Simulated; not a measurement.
How far a parabola holds: energy against volume of rock-salt RbCl

System: rock-salt RbCl. Method: r²SCAN (plane waves, PAW). Settings: plane-wave cutoff 560 eV, 10×10×10 k mesh, Fermi–Dirac smearing 0.01 eV, scalar-relativistic PAW data made under PBE. The cell has no free parameter but its volume, all volumes share cutoff and mesh, and the runs aren't spin-polarised. Energies are free energies at the run's smearing, counted from the lowest row; static lattice.

```
V (Å³/atom)  E (meV/atom)
-----------  ------------
34.008                  ?
34.732               3.26
35.455               0.78
36.179               0.00
36.902               0.73
37.626               2.80
```

Question: Fit E against V with a parabola, and predict the withheld value at V = 34.008.

Answer: With u = V - 36.2, the rows have u = -1.4680, -0.7450, -0.0210, 0.7020, 1.4260. Least squares gives E = -0.004 - 0.0730·u + 1.4478·u². Residuals (row less fit): 0.037, -0.074, 0.002, 0.072, -0.036; standard error 0.081 (degrees of freedom: 2). The fitted curve has its minimum at V = 36.2, where E = 0.00. Its curvature is d²E/dV² = 2 × 1.4478 meV/Å⁶, so B = V0·d²E/dV² × 0.1602 = 16.8 GPa. At the withheld row, u = -2.1920, so E = -0.004 - 0.0730 × (-2.1920) + 1.4478 × (-2.1920)² = 7.112 meV/atom. The calculation gives 7.67 meV/atom, 0.558 meV/atom above the prediction (7.3 % of the range of E in the table). The row lies outside the fitted rows, so this is an extrapolation. From the scatter of the fitted rows alone, a prediction at this place has a standard error of 0.193 meV/atom, so the miss is 2.9 times that.

The residuals are curvature that a parabola lacks, not noise. A solid that stiffens under compression and softens on expansion lies above the parabola at the compressed end and under it at the expanded end, as this row does. A third-order Birch-Murnaghan fit to the whole scan has B0 = 16.7 GPa. Only scans are tabulated whose curvature falls smoothly with volume, and where the parabola meets the shown rows within 5 % of their range and misses the end by 0.1 meV or more.

Measured, for comparison: bulk modulus 18.7 GPa (4 K, no zero-point or thermal correction; as tabulated in Doll and Stoll (1998), arXiv:cond-mat/9801031). Computed less measured: bulk modulus -11 %.
